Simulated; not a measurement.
For rock-salt NaBr, PBE (PAW) gives:

```
Property                              Result
------------------------------  ------------
equilibrium lattice constant a       6.036 Å
bulk modulus                        19.4 GPa
cohesive energy                 2.81 eV/atom
band gap at the measured cell        4.16 eV
```

### Question
What does r²SCAN (plane waves, PAW) give for the same quantities?

### Answer

- lattice constant a: 5.948 Å (drops by 1.5 %)
- bulk modulus: 22.4 GPa (increases by 15 %)
- cohesive energy: 3.01 eV/atom (goes up by 0.20 eV/atom)
- band gap at the measured cell: 4.94 eV (rises by 0.78 eV)

For comparison: lattice constant a 5.926 Å (measured, low temperature, zero-point motion not removed; as tabulated in Doll and Stoll (1998), arXiv:cond-mat/9801031); bulk modulus 22.6 GPa (measured, 4 K, zero-point motion not removed; as tabulated in Doll and Stoll (1998), arXiv:cond-mat/9801031); band gap 7.1 eV (measured, temperature not stated, no zero-point or thermal correction; as tabulated in Aguado et al. (1998), arXiv:cond-mat/9809176).

Changes are worked out from the printed values.

Unless a cell is named, each level is at its own relaxed cell (PBE 27.49, r²SCAN 26.30 Å³/atom).

Spin–orbit coupling is included only where a level's name says +SOC; with heavier elements it mostly lowers gaps and can invert bands. Density-functional gaps are differences of (generalised) Kohn–Sham levels.

The program's density-functional and Hartree–Fock values are scalar-relativistic unless marked +SOC, with PAW data made under PBE.
